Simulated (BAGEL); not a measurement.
# A workflow on CH3N (methanimine)

Aim: a single-point energy (HF/def2-SVP), then the energy (CASPT2(2,2)/def2-SVP) of CH3N (methanimine). 

Program for the calculation: BAGEL 1.2.2.

**Measured values to compare with.**

NIST CCCBDB quotes, for the gas: dipole moment 2 D.

How close the calculation comes is told at the end.

**1. Starting point**

CH3N has 5 atoms, charge 0, and is taken as a singlet. SMILES: `C=N`. The shape is that of a PBE0-D4/def2-TZVP optimisation.

Bond lengths: C1–N2 1.261 Å, C1–H3 1.096 Å, C1–H4 1.092 Å, N2–H5 1.021 Å. Angles: C1–N2–H5 111.0°, N2–C1–H3 124.9°, N2–C1–H4 118.8°, H3–C1–H4 116.3°.

**2. The energy at HF/def2-SVP (DKH2, density fitting with tzvpp-jkfit) (run 1)**

Input file hf.json:

```json
{ "bagel" : [

{
  "title" : "molecule",
  "basis" : "svp",
  "df_basis" : "tzvpp-jkfit",
  "angstrom" : false,
  "dkh" : true,
  "geometry" : [
    { "atom" : "C", "xyz" : [ -0.07029781, -0.73037915,  0.07180959 ] },
    { "atom" : "N", "xyz" : [  1.17767732,  1.23644780, -0.42688913 ] },
    { "atom" : "H", "xyz" : [ -2.06017942, -0.75702429,  0.64760914 ] },
    { "atom" : "H", "xyz" : [  0.86454970, -2.56416938, -0.06840809 ] },
    { "atom" : "H", "xyz" : [  0.08825021,  2.81531398, -0.22412152 ] }
  ]
},
{ "title" : "hf" },
{ "title" : "print", "file" : "orbitals.molden", "orbitals" : true }

]}
```

Started as:

```sh
$ BAGEL_NUM_THREADS=1 BAGEL hf.json > hf.out
```

The log of the run:

```text
* using 1 threads per process

  ===============================================================
  ===============================================================

  *** Geometry ***

  { "atom" : "C", "xyz" : [     -0.070298,     -0.730379,      0.071810 ] },
  { "atom" : "N", "xyz" : [      1.177677,      1.236448,     -0.426889 ] },
  { "atom" : "H", "xyz" : [     -2.060179,     -0.757024,      0.647609 ] },
  { "atom" : "H", "xyz" : [      0.864550,     -2.564169,     -0.068408 ] },
  { "atom" : "H", "xyz" : [      0.088250,      2.815314,     -0.224122 ] },

  Number of auxiliary basis functions:      206

  Since a DF basis is specified, we compute 2- and 3-index integrals:
    o Being stored without compression. Storage requirement is 0.003 GB

  Number of basis functions:       43
  Number of electrons      :       16

    * METHOD: MOLECULE                             0.03

  *** RHF ***

  === Nuclear Repulsion ===
    33.0519172214

      * DIIS with orbital gradients will be used.

  === RHF iteration (svp) ===
      0        -93.90907635          0.02533869           0.00
      1        -93.97235290          0.01577363           0.00
      2        -93.99938486          0.00245364           0.00
      3        -94.00040077          0.00090990           0.00
      4        -94.00052456          0.00024806           0.00
      5        -94.00055113          0.00007983           0.00
      6        -94.00055346          0.00001234           0.00
      7        -94.00055350          0.00000251           0.00
      8        -94.00055350          0.00000049           0.00
      9        -94.00055350          0.00000011           0.00
     10        -94.00055350          0.00000005           0.00
     11        -94.00055350          0.00000001           0.00
     12        -94.00055350          0.00000001           0.00
    * SCF iteration converged.

    * Permanent dipole moment:
           (    0.809735,     0.171372,    -0.245622) a.u.

    * METHOD: HF                                   0.09

    * METHOD: PRINT                                0.00

  ===============================================================
```

It took 0.34 s on 1 thread of Intel Xeon Platinum 8488C (Sapphire Rapids), shared host; peak memory 0.14 GiB.

**3. A single-point energy at CASPT2(2,2)/def2-SVP (DKH2, density fitting with tzvpp-jkfit, 2 states averaged) (run 2)**

Input file caspt2.json:

```json
{ "bagel" : [

{
  "title" : "molecule",
  "basis" : "svp",
  "df_basis" : "tzvpp-jkfit",
  "angstrom" : false,
  "dkh" : true,
  "geometry" : [
    { "atom" : "C", "xyz" : [    -0.07029781,    -0.73037915,     0.07180959 ] },
    { "atom" : "N", "xyz" : [     1.17767732,     1.23644780,    -0.42688913 ] },
    { "atom" : "H", "xyz" : [    -2.06017942,    -0.75702429,     0.64760914 ] },
    { "atom" : "H", "xyz" : [     0.86454970,    -2.56416938,    -0.06840809 ] },
    { "atom" : "H", "xyz" : [     0.08825021,     2.81531398,    -0.22412152 ] }
  ]
},

{
  "title" : "hf"
},

{
  "title" : "casscf",
  "nstate" : 2,
  "nact" : 2,
  "nclosed" : 7,
  "active" : [7, 9],
  "maxiter" : 200,
  "natocc" : true
},

{
  "title" : "print",
  "file" : "orbitals.molden",
  "orbitals" : true
},

{
  "title" : "smith",
  "method" : "caspt2",
  "ms" : true,
  "xms" : true,
  "sssr" : true,
  "shift" : 0.1,
  "shift_imag" : true,
  "ncore" : 2
}

]}
```

Started as:

```sh
$ BAGEL_NUM_THREADS=1 BAGEL caspt2.json > caspt2.out
```

The log of the run:

```text
* using 1 threads per process

  ===============================================================
  ===============================================================

  *** Geometry ***

  { "atom" : "C", "xyz" : [     -0.070298,     -0.730379,      0.071810 ] },
  { "atom" : "N", "xyz" : [      1.177677,      1.236448,     -0.426889 ] },
  { "atom" : "H", "xyz" : [     -2.060179,     -0.757024,      0.647609 ] },
  { "atom" : "H", "xyz" : [      0.864550,     -2.564169,     -0.068408 ] },
  { "atom" : "H", "xyz" : [      0.088250,      2.815314,     -0.224122 ] },

  Number of auxiliary basis functions:      206

  Since a DF basis is specified, we compute 2- and 3-index integrals:
    o Being stored without compression. Storage requirement is 0.003 GB

  Number of basis functions:       43
  Number of electrons      :       16

    * METHOD: MOLECULE                             0.03

  *** RHF ***

  === Nuclear Repulsion ===
    33.0519172214

      * DIIS with orbital gradients will be used.

[... 6 lines left out ...]
    * SCF iteration converged.
[... 1 line left out ...]
    * Permanent dipole moment:
[... 27 lines left out ...]
    * Second-order optimization converged. *
[... 12 lines left out ...]
     * ci vector, state   0, <S^2> = 0.0000
[... 5 lines left out ...]
     * ci vector, state   1, <S^2> = 0.0000
[... 37 lines left out ...]
    * Zeroth order energy : state  0       -0.7087223809
    * Zeroth order energy : state  1       -0.2719845823
[... 4 lines left out ...]
       #      aibj      arbs      arbi      airj      risj      airs      arst      rist         Etot      error   time
[... 2 lines left out ...]
       0  -0.16620  -0.00836  -0.06186  -0.00930  -0.00197  -0.03303  -0.00704  -0.00000   -0.2877579  0.0004899   0.01
       1  -0.16620  -0.00836  -0.06186  -0.00930  -0.00198  -0.03304  -0.00704  -0.00000   -0.2877839  0.0000089   0.01
       2  -0.16620  -0.00836  -0.06186  -0.00930  -0.00198  -0.03304  -0.00704  -0.00000   -0.2877839  0.0000002   0.01

       0  -0.16619  -0.01414  -0.06647  -0.01135  -0.00479  -0.09013  -0.00275  -0.00000   -0.3558323  0.0006965   0.01
       1  -0.16619  -0.01415  -0.06648  -0.01135  -0.00480  -0.09018  -0.00276  -0.00000   -0.3559032  0.0000149   0.01
       2  -0.16619  -0.01415  -0.06648  -0.01135  -0.00480  -0.09018  -0.00276  -0.00000   -0.3559033  0.0000007   0.01

      ------------------------------------------------------------------------------------------------------------------

    * CASPT2 energy : state  0      -94.2958990070
        w/o shift correction        -94.2955459889
        reference weight              0.9148950651

    * CASPT2 energy : state  1      -93.9733243641
        w/o shift correction        -93.9716525682
        reference weight              0.8518242030

    * MS-CASPT2 Heff
            -94.2958990070        0.0685662632
              0.0685662632      -93.9733243641

    * MS-CASPT2 rotation matrix
             -0.9798702915       -0.1996351969
              0.1996351969       -0.9798702915

    * XMS-CASPT2 rotation matrix
              0.9996815794        0.0252337056
             -0.0252337056        0.9996815794

    * MS-CASPT2 energy : state  0      -94.3098684472
    * MS-CASPT2 energy : state  1      -93.9593549239

    * METHOD: SMITH                                0.11

  ===============================================================
```

Wall time 0.79 s (1 thread of Intel Xeon Platinum 8488C (Sapphire Rapids), shared host); peak memory 0.14 GiB.

**4. Results**

| quantity | value |
| --- | --- |
| run 1, HF/def2-SVP: total energy | -94.00055 Eh |
| run 1, HF/def2-SVP: dipole moment | 2.19 D |
| run 1, HF/def2-SVP: HOMO energy | -11.59 eV |
| run 1, HF/def2-SVP: LUMO energy | 4.34 eV |
| run 1, HF/def2-SVP: HOMO–LUMO gap | 15.93 eV |
| run 2, CASPT2(2,2)/def2-SVP: energy of the lowest of 2 roots | -94.30987 Eh |
| run 2, CASPT2(2,2)/def2-SVP: lowest excitation energy within this active space | 9.54 eV |

What this shows: At HF/def2-SVP: The measured dipole moment is 2.00 D (NIST CCCBDB); the computed value is 0.19 D (10 %) too high.
